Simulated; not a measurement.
**SiH3Cl (singlet): PBE, r2SCAN, PBE0, B3LYP, r2SCANh, wB97M-V over vertical spin and charge gaps and displaced geometries, cc-pVDZ**

Aim: run SiH3Cl (singlet) with these functionals over vertical spin and charge gaps and displaced geometries, and hold them against the top wave-function level at the same points.

Program: an electronic-structure code, Gaussian basis. Level of theory: cc-pVDZ, all electrons in the functionals. These are calculated values, not measurements.

To be run: PBE, r2SCAN, PBE0, B3LYP, r2SCANh, wB97M-V, at charge 0, singlet; charge 0, triplet; charge 1, doublet; displaced geometry v1; displaced geometry v2 (not every functional at every point).

16 further runs of the same task are left out: 3 for a known fault of the program, 7 that didn't finish, 6 set aside as unsound or not needed.

## 1. What is computed

The geometry is a PBE0/def2-TZVP stationary point (not a proven minimum).

5 atoms, charge 0, spin multiplicity 1.

Atoms are counted from 1 here; the program's logs count them from 0.

Bond lengths: Si1–Cl2 2.054 Å, Si1–H3 1.481 Å, Si1–H4 1.481 Å, Si1–H5 1.481 Å. Angles: Cl2–Si1–H3 108.5°, Cl2–Si1–H4 108.5°, Cl2–Si1–H5 108.5°, H3–Si1–H4 110.4°, H3–Si1–H5 110.4°, H4–Si1–H5 110.4°.

No dispersion term is added; wB97M-V holds VV10 nonlocal correlation. B3LYP takes the VWN-RPA correlation.

The geometry shown and the zero of energy belong to the point charge 0, singlet. The yardstick, RCCSDT(Q), and other wave-function levels (R restricted, U unrestricted, valence and pair active spaces) come from earlier runs.

## 2. PBE, charge 0, singlet

Contents of in.yaml:

```yaml
crystal:
  periodic: [false, false, false]
  atoms:
    - {symbol: Si, position_ang: [-1.072479, -0.007685, 0.003080]}
    - {symbol: Cl, position_ang: [0.981221, 0.007031, -0.002818]}
    - {symbol: H, position_ang: [-1.553167, 1.392849, 0.006592]}
    - {symbol: H, position_ang: [-1.534582, -0.714857, 1.219196]}
    - {symbol: H, position_ang: [-1.541592, -0.711165, -1.212494]}
basis:
  gaussian: {orbitals: cc-pVDZ}
hamiltonian: {xc: {name: PBE}}
output: {orbitals: {seedname: orbitals}}
```

The run is started by

```console
$ dft run in.yaml --threads 1 --pin off --events-out ev --progress --plain --max-ram 2393MiB
```

What it wrote (excerpt; [...] marks lines left out):

```text
Functional definition: PBE
  name "PBE"
  cite "Perdew, Burke & Ernzerhof, Phys. Rev. Lett. 77, 3865 (1996) doi:10.1103/PhysRevLett.77.3865"
  parent pbe
[...]
505 factors; integrals over basis functions are off by at most 1.0e-3 eV
[...]
mean field -20440.57924501 eV, -751.1774321320 hartree, gradient 3.1e-5 eV, S^2 0.000000; 0 other end points of the search recorded, 0 dependent functions left out
reference -20440.57927410 eV, -751.1774332009 hartree; 17, 17 occupied and 34, 34 virtual orbitals, 505 factors
Total energy: -20440.57927410 eV, -751.1774332009 hartree
```

It took 0.93 s on 1 thread of Arm Neoverse V1, shared host.

## 3. PBE, charge 0, triplet

in.yaml, as its differences from that of step 2:

```diff
@@ -10,2 +10,3 @@
   gaussian: {orbitals: cc-pVDZ}
+magnetization: {spin_polarized: true, initial_magnetization: 2}
 hamiltonian: {xc: {name: PBE}}
```

Launched as before.

What it wrote (excerpt; [...] marks lines left out):

```text
Functional definition: PBE
  name "PBE"
  cite "Perdew, Burke & Ernzerhof, Phys. Rev. Lett. 77, 3865 (1996) doi:10.1103/PhysRevLett.77.3865"
  parent pbe
[...]
505 factors; integrals over basis functions are off by at most 1.0e-3 eV
[...]
mean field -20433.86399292 eV, -750.9306511694 hartree, gradient 9.6e-6 eV, S^2 2.001770; 12 other end points of the search recorded, 0 dependent functions left out
reference -20433.86402442 eV, -750.9306523268 hartree; 18, 16 occupied and 33, 35 virtual orbitals, 505 factors
Total energy: -20433.86402442 eV, -750.9306523268 hartree
```

Run time: 13 s. Hardware: 1 thread of Arm Neoverse V1, shared host.

From the report: ⟨S²⟩ of the determinant 2.002 (pure triplet: 2.00).

From charge 0, singlet: +647.9 kJ/mol.

## 4. PBE, charge 1, doublet

in.yaml, as its differences from that of step 3:

```diff
@@ -10,3 +10,4 @@
   gaussian: {orbitals: cc-pVDZ}
-magnetization: {spin_polarized: true, initial_magnetization: 2}
+total_charge: 1
+magnetization: {spin_polarized: true, initial_magnetization: 1}
 hamiltonian: {xc: {name: PBE}}
```

Launched as before.

What it wrote (excerpt; [...] marks lines left out):

```text
Functional definition: PBE
  name "PBE"
  cite "Perdew, Burke & Ernzerhof, Phys. Rev. Lett. 77, 3865 (1996) doi:10.1103/PhysRevLett.77.3865"
  parent pbe
[...]
505 factors; integrals over basis functions are off by at most 1.0e-3 eV
[...]
mean field -20429.51006322 eV, -750.7706472042 hartree, gradient 5.1e-6 eV, S^2 0.753021; 7 other end points of the search recorded, 0 dependent functions left out
reference -20429.51009168 eV, -750.7706482500 hartree; 17, 16 occupied and 34, 35 virtual orbitals, 505 factors
Total energy: -20429.51009168 eV, -750.7706482500 hartree
```

Wall time 6.5 s (1 thread of Arm Neoverse V1, shared host).

From the report: ⟨S²⟩ of the determinant 0.753 (pure doublet: 0.75).

From charge 0, singlet: +1068.0 kJ/mol.

## 5. PBE, displaced geometry v1

Contents of in.yaml:

```yaml
crystal:
  periodic: [false, false, false]
  atoms:
    - {symbol: Si, position_ang: [-1.070422, 0.000609, 0.011340]}
    - {symbol: Cl, position_ang: [0.982445, -0.000817, -0.005711]}
    - {symbol: H, position_ang: [-1.503979, 1.444311, -0.038914]}
    - {symbol: H, position_ang: [-1.588170, -0.726209, 1.203492]}
    - {symbol: H, position_ang: [-1.637566, -0.706338, -1.279687]}
basis:
  gaussian: {orbitals: cc-pVDZ}
hamiltonian: {xc: {name: PBE}}
output: {orbitals: {seedname: orbitals}}
```

Same command.

What it wrote (excerpt; [...] marks lines left out):

```text
Functional definition: PBE
  name "PBE"
  cite "Perdew, Burke & Ernzerhof, Phys. Rev. Lett. 77, 3865 (1996) doi:10.1103/PhysRevLett.77.3865"
  parent pbe
[...]
505 factors; integrals over basis functions are off by at most 1.0e-3 eV
[...]
mean field -20440.54096823 eV, -751.1760254863 hartree, gradient 1.7e-5 eV, S^2 0.000000; 0 other end points of the search recorded, 0 dependent functions left out
reference -20440.54099745 eV, -751.1760265599 hartree; 17, 17 occupied and 34, 34 virtual orbitals, 505 factors
Total energy: -20440.54099745 eV, -751.1760265599 hartree
```

It took 0.93 s on 1 thread of Arm Neoverse V1, shared host.

From charge 0, singlet: +3.7 kJ/mol.

## 6. PBE, displaced geometry v2

Contents of in.yaml:

```yaml
crystal:
  periodic: [false, false, false]
  atoms:
    - {symbol: Si, position_ang: [-0.981610, -0.009089, -0.002244]}
    - {symbol: Cl, position_ang: [0.907216, 0.014001, 0.003452]}
    - {symbol: H, position_ang: [-1.550552, 1.367395, 0.004682]}
    - {symbol: H, position_ang: [-1.448857, -0.795580, 1.235500]}
    - {symbol: H, position_ang: [-1.558927, -0.811022, -1.299074]}
basis:
  gaussian: {orbitals: cc-pVDZ}
hamiltonian: {xc: {name: PBE}}
output: {orbitals: {seedname: orbitals}}
```

Same command.

What it wrote (excerpt; [...] marks lines left out):

```text
Functional definition: PBE
  name "PBE"
  cite "Perdew, Burke & Ernzerhof, Phys. Rev. Lett. 77, 3865 (1996) doi:10.1103/PhysRevLett.77.3865"
  parent pbe
[...]
505 factors; integrals over basis functions are off by at most 9.7e-4 eV
[...]
mean field -20439.99169624 eV, -751.1558401129 hartree, gradient 1.1e-5 eV, S^2 0.000000; 0 other end points of the search recorded, 0 dependent functions left out
reference -20439.99172578 eV, -751.1558411983 hartree; 17, 17 occupied and 34, 34 virtual orbitals, 505 factors
Total energy: -20439.99172578 eV, -751.1558411983 hartree
```

It took 0.93 s on 1 thread of Arm Neoverse V1, shared host.

From charge 0, singlet: +56.7 kJ/mol.

## 7. r2SCAN, charge 0, singlet

Contents of in.yaml:

```yaml
crystal:
  periodic: [false, false, false]
  atoms:
    - {symbol: Si, position_ang: [-1.072479, -0.007685, 0.003080]}
    - {symbol: Cl, position_ang: [0.981221, 0.007031, -0.002818]}
    - {symbol: H, position_ang: [-1.553167, 1.392849, 0.006592]}
    - {symbol: H, position_ang: [-1.534582, -0.714857, 1.219196]}
    - {symbol: H, position_ang: [-1.541592, -0.711165, -1.212494]}
basis:
  gaussian: {orbitals: cc-pVDZ}
hamiltonian: {xc: {name: r2SCAN}}
output: {forces: true}
```

The command is unchanged.

What it wrote (excerpt; [...] marks lines left out):

```text
Functional definition: r2SCAN
  name "r2SCAN"
  cite "Furness, Kaplan, Ning, Perdew & Sun, J. Phys. Chem. Lett. 11, 8208 (2020) doi:10.1021/acs.jpclett.0c02405"
  cite "Furness, Kaplan, Ning, Perdew & Sun, J. Phys. Chem. Lett. 11, 9248 (2020) doi:10.1021/acs.jpclett.0c03077"
  parent r2scan
[...]
505 factors; integrals over basis functions are off by at most 1.0e-3 eV
[...]
Atom 1 at     0.981221     0.007031    -0.002818 Å, force     0.651279     0.004684    -0.001870 eV/Å
Atom 2 at    -1.553167     1.392849     0.006592 Å, force    -0.071362     0.201994     0.000512 eV/Å
Atom 3 at    -1.534582    -0.714857     1.219196 Å, force    -0.068715    -0.102027     0.175348 eV/Å
Atom 4 at    -1.541592    -0.711165    -1.212494 Å, force    -0.069725    -0.101495    -0.175258 eV/Å
Dipole moment:    -0.294728    -0.002112     0.000846 e Å
```

It took 2.5 s on 1 thread of Arm Neoverse V1, shared host.

## 8. r2SCAN, charge 0, triplet

in.yaml, as its differences from that of step 7:

```diff
@@ -10,2 +10,3 @@
   gaussian: {orbitals: cc-pVDZ}
+magnetization: {spin_polarized: true, initial_magnetization: 2}
 hamiltonian: {xc: {name: r2SCAN}}
```

Launched as before.

What it wrote:

```text
Functional definition: r2SCAN
  name "r2SCAN"
  cite "Furness, Kaplan, Ning, Perdew & Sun, J. Phys. Chem. Lett. 11, 8208 (2020) doi:10.1021/acs.jpclett.0c02405"
  cite "Furness, Kaplan, Ning, Perdew & Sun, J. Phys. Chem. Lett. 11, 9248 (2020) doi:10.1021/acs.jpclett.0c03077"
  parent r2scan
  parameter k0 = 0.174
  parameter k1 = 0.065
  parameter a1 = 4.9479
  exchange = r2scan_x(k0 = k0, k1 = k1, a1 = a1)
  correlation = r2scan_c
505 factors; integrals over basis functions are off by at most 1.0e-3 eV
mean field evaluation 1: about -20439.4256 eV, gradient 1.4e1 eV
mean field evaluation 2: about -20433.8498 eV, gradient 2.9e1 eV
mean field evaluation 4: about -20440.6577 eV, gradient 8.7e0 eV
mean field evaluation 8: about -20441.4352 eV, gradient 1.7e0 eV
mean field evaluation 16: about -20441.4633 eV, gradient 5.4e-3 eV
mean field evaluation 32: about -20441.4633 eV, gradient 2.5e-5 eV
mean field evaluation 64: about -20439.1945 eV, gradient 8.0e0 eV
mean field evaluation 96: about -20440.7759 eV, gradient 1.8e0 eV
mean field evaluation 128: about -20441.0880 eV, gradient 6.0e0 eV
mean field -20441.46336985 eV, -751.2099231205 hartree, gradient 4.5e-6 eV, S^2 2.004810; 12 other end points of the search recorded, 0 dependent functions left out
the calculation of the forces begins
reference -20441.46337966 eV, -751.2099234810 hartree; 18, 16 occupied and 33, 35 virtual orbitals, 505 factors
WARN: the results are in doubt because the forces break the atoms' symmetry
Total energy: -20441.46337966 eV, -751.2099234810 hartree
Atom 0 at    -1.072479    -0.007685     0.003080 Å, force    -4.798538     0.669824     1.237673 eV/Å
Atom 1 at     0.981221     0.007031    -0.002818 Å, force     5.271930     0.015642    -0.053634 eV/Å
Atom 2 at    -1.553167     1.392849     0.006592 Å, force    -0.031148     0.378884    -0.463664 eV/Å
Atom 3 at    -1.534582    -0.714857     1.219196 Å, force    -0.022638    -0.591680     0.094625 eV/Å
Atom 4 at    -1.541592    -0.711165    -1.212494 Å, force    -0.419606    -0.472670    -0.815000 eV/Å
Dipole moment:     0.174213    -0.052668    -0.094221 e Å
In doubt: the forces break the atoms' symmetry
```

Wall time 31 s (1 thread of Arm Neoverse V1, shared host).

From the report: ⟨S²⟩ of the determinant 2.005 (pure triplet: 2.00). The program marks this result as in doubt; its last lines say why.

From charge 0, singlet: +677.8 kJ/mol.

## 9. r2SCAN, charge 1, doublet

in.yaml, as its differences from that of step 8:

```diff
@@ -10,4 +10,4 @@
   gaussian: {orbitals: cc-pVDZ}
-magnetization: {spin_polarized: true, initial_magnetization: 2}
+total_charge: 1
+magnetization: {spin_polarized: true, initial_magnetization: 1}
 hamiltonian: {xc: {name: r2SCAN}}
-output: {forces: true}
```

The command is unchanged.

What it wrote (excerpt; [...] marks lines left out):

```text
Functional definition: r2SCAN
  name "r2SCAN"
  cite "Furness, Kaplan, Ning, Perdew & Sun, J. Phys. Chem. Lett. 11, 8208 (2020) doi:10.1021/acs.jpclett.0c02405"
  cite "Furness, Kaplan, Ning, Perdew & Sun, J. Phys. Chem. Lett. 11, 9248 (2020) doi:10.1021/acs.jpclett.0c03077"
  parent r2scan
[...]
505 factors; integrals over basis functions are off by at most 1.0e-3 eV
[...]
mean field -20437.16660920 eV, -751.0520200790 hartree, gradient 2.6e-6 eV, S^2 0.757370; 7 other end points of the search recorded, 0 dependent functions left out
reference -20437.16661809 eV, -751.0520204056 hartree; 17, 16 occupied and 34, 35 virtual orbitals, 505 factors
Total energy: -20437.16661809 eV, -751.0520204056 hartree
```

It took 23 s on 1 thread of Arm Neoverse V1, shared host.

From the report: ⟨S²⟩ of the determinant 0.757 (pure doublet: 0.75).

From charge 0, singlet: +1092.4 kJ/mol.

## 10. r2SCAN, displaced geometry v1

Contents of in.yaml:

```yaml
crystal:
  periodic: [false, false, false]
  atoms:
    - {symbol: Si, position_ang: [-1.070422, 0.000609, 0.011340]}
    - {symbol: Cl, position_ang: [0.982445, -0.000817, -0.005711]}
    - {symbol: H, position_ang: [-1.503979, 1.444311, -0.038914]}
    - {symbol: H, position_ang: [-1.588170, -0.726209, 1.203492]}
    - {symbol: H, position_ang: [-1.637566, -0.706338, -1.279687]}
basis:
  gaussian: {orbitals: cc-pVDZ}
hamiltonian: {xc: {name: r2SCAN}}
```

The command is unchanged.

What it wrote (excerpt; [...] marks lines left out):

```text
Functional definition: r2SCAN
  name "r2SCAN"
  cite "Furness, Kaplan, Ning, Perdew & Sun, J. Phys. Chem. Lett. 11, 8208 (2020) doi:10.1021/acs.jpclett.0c02405"
  cite "Furness, Kaplan, Ning, Perdew & Sun, J. Phys. Chem. Lett. 11, 9248 (2020) doi:10.1021/acs.jpclett.0c03077"
  parent r2scan
[...]
505 factors; integrals over basis functions are off by at most 1.0e-3 eV
[...]
mean field -20448.41978980 eV, -751.4655668385 hartree, gradient 6.9e-5 eV, S^2 0.000000; 0 other end points of the search recorded, 0 dependent functions left out
reference -20448.41979762 eV, -751.4655671259 hartree; 17, 17 occupied and 34, 34 virtual orbitals, 505 factors
Total energy: -20448.41979762 eV, -751.4655671259 hartree
```

Run time: 2.1 s. Hardware: 1 thread of Arm Neoverse V1, shared host.

From charge 0, singlet: +6.6 kJ/mol.

## 11. r2SCAN, displaced geometry v2

Contents of in.yaml:

```yaml
crystal:
  periodic: [false, false, false]
  atoms:
    - {symbol: Si, position_ang: [-0.981610, -0.009089, -0.002244]}
    - {symbol: Cl, position_ang: [0.907216, 0.014001, 0.003452]}
    - {symbol: H, position_ang: [-1.550552, 1.367395, 0.004682]}
    - {symbol: H, position_ang: [-1.448857, -0.795580, 1.235500]}
    - {symbol: H, position_ang: [-1.558927, -0.811022, -1.299074]}
basis:
  gaussian: {orbitals: cc-pVDZ}
hamiltonian: {xc: {name: r2SCAN}}
output: {forces: true}
```

The command is unchanged.

What it wrote (excerpt; [...] marks lines left out):

```text
Functional definition: r2SCAN
  name "r2SCAN"
  cite "Furness, Kaplan, Ning, Perdew & Sun, J. Phys. Chem. Lett. 11, 8208 (2020) doi:10.1021/acs.jpclett.0c02405"
  cite "Furness, Kaplan, Ning, Perdew & Sun, J. Phys. Chem. Lett. 11, 9248 (2020) doi:10.1021/acs.jpclett.0c03077"
  parent r2scan
[...]
505 factors; integrals over basis functions are off by at most 9.7e-4 eV
[...]
Atom 1 at     0.907216     0.014001     0.003452 Å, force     5.297494     0.154619    -0.093101 eV/Å
Atom 2 at    -1.550552     1.367395     0.004682 Å, force    -0.010525     0.075868     0.005997 eV/Å
Atom 3 at    -1.448857    -0.795580     1.235500 Å, force     0.094469     0.444083    -0.538911 eV/Å
Atom 4 at    -1.558927    -0.811022    -1.299074 Å, force     0.656503     0.925534     1.345681 eV/Å
Dipole moment:    -0.065126     0.048250     0.018147 e Å
```

Run time: 2.5 s. Hardware: 1 thread of Arm Neoverse V1, shared host.

From charge 0, singlet: +57.8 kJ/mol.

## 12. PBE0, charge 0, singlet

Contents of in.yaml:

```yaml
crystal:
  periodic: [false, false, false]
  atoms:
    - {symbol: Si, position_ang: [-1.072479, -0.007685, 0.003080]}
    - {symbol: Cl, position_ang: [0.981221, 0.007031, -0.002818]}
    - {symbol: H, position_ang: [-1.553167, 1.392849, 0.006592]}
    - {symbol: H, position_ang: [-1.534582, -0.714857, 1.219196]}
    - {symbol: H, position_ang: [-1.541592, -0.711165, -1.212494]}
basis:
  gaussian: {orbitals: cc-pVDZ}
hamiltonian: {xc: {name: PBE0}}
output: {forces: true, orbitals: {seedname: orbitals}}
```

Launched as before.

What it wrote (excerpt; [...] marks lines left out):

```text
Functional definition: PBE0
  name "PBE0"
  cite "Adamo & Barone, J. Chem. Phys. 110, 6158 (1999) doi:10.1063/1.478522"
  cite "Perdew, Burke & Ernzerhof, Phys. Rev. Lett. 77, 3865 (1996) doi:10.1103/PhysRevLett.77.3865"
  parent pbe
[...]
505 factors; integrals over basis functions are off by at most 1.0e-3 eV
[...]
Atom 1 at     0.981221     0.007031    -0.002818 Å, force     0.594878     0.004257    -0.001708 eV/Å
Atom 2 at    -1.553167     1.392849     0.006592 Å, force    -0.073404     0.228339     0.000558 eV/Å
Atom 3 at    -1.534582    -0.714857     1.219196 Å, force    -0.070375    -0.115254     0.198189 eV/Å
Atom 4 at    -1.541592    -0.711165    -1.212494 Å, force    -0.071517    -0.114653    -0.198129 eV/Å
Dipole moment:    -0.300871    -0.002152     0.000864 e Å
```

Run time: 1.4 s. Hardware: 1 thread of Arm Neoverse V1, shared host.

(Continued in part 2 of 3.)
